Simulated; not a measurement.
Rock-salt RbI, treated with PBE0-D3(BJ) (plane waves, PAW).

Run with plane-wave cutoff 460 eV, 6×6×6 k mesh, Fermi–Dirac smearing 0.01 eV, scalar-relativistic PAW data made under PBE.

Equation-of-state points:

```csv
V (Å³/atom),E − E_lowest (meV/atom),P (GPa)
45.221,5.63,0.763
46.411,1.46,0.370
47.601,0.00,0.031
48.748,0.80,-0.250
49.982,3.75,-0.510
```

Estimate the bulk modulus from the pressures at 46.411 and 48.748 Å³/atom, and compare it with a fit to all energies.

B = −V dP/dV. Between V = 46.411 and 48.748 Å³/atom, dP/dV = (-0.250 − (0.370))/(48.748 − 46.411) = -0.265 GPa per Å³/atom; at the midpoint 47.579 Å³/atom this gives B ≈ 12.6 GPa. The third-order Birch–Murnaghan fit gives V0 = 47.723 Å³/atom, B0 = 12.4 GPa, B′ = 5.0, which lies 2 % below that estimate.

Measured, for comparison: bulk modulus 13.1 GPa (4 K, zero-point motion not removed; as tabulated in Doll and Stoll (1998), arXiv:cond-mat/9801031); equilibrium volume per atom 47.89 Å³/atom (low temperature, zero-point motion not removed; as tabulated in Doll and Stoll (1998), arXiv:cond-mat/9801031). Computed (rounded) less measured: bulk modulus -5 %, equilibrium volume per atom -0.4 %.

Spin–orbit coupling is not included.

Computed values are for the static lattice.
